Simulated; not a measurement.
BeTe (zinc blende): measured values beside static-lattice DFT from the program (plane waves, PAW), each functional on its own relaxed cell.

Basis and source of the measured values:
- a, V: temperature not stated; as given in Fabio Bernardini, Maria Peressi, Vincenzo Fiorentini, Physical review. B, Condensed matter (2000), arXiv:cond-mat/0007180
- B₀: room temperature; as given in arXiv:2303.01780
- gap: temperature not stated; as given in arXiv:1807.05623

```
quantity                           measured    LDA    PBE
---------------------------------  --------  -----  -----
a (Å)                                 5.626  5.554  5.664
V (Å³/atom)                           22.26  21.42  22.71
B₀ (GPa)                               67.0   63.7   56.4
gap (eV)                               2.80   1.79   2.03
gap with spin–orbit coupling (eV)      2.80      –   1.74
```

Where the basis is not the static lattice, differences also hold thermal and zero-point effects, which the calculations leave out.

All cells were relaxed under the symmetry of their starts (and spin orders); stability against distortions was not tested throughout. Scalar-relativistic: spin–orbit coupling is off unless named, which matters more the heavier the elements.

Potentials: the earlier of the program's two PAW sets. The files were generated under PBE; for other functionals the program regenerates the frozen cores, and for LDA and PBEsol the local potential too.

The program is a plane-wave DFT code.
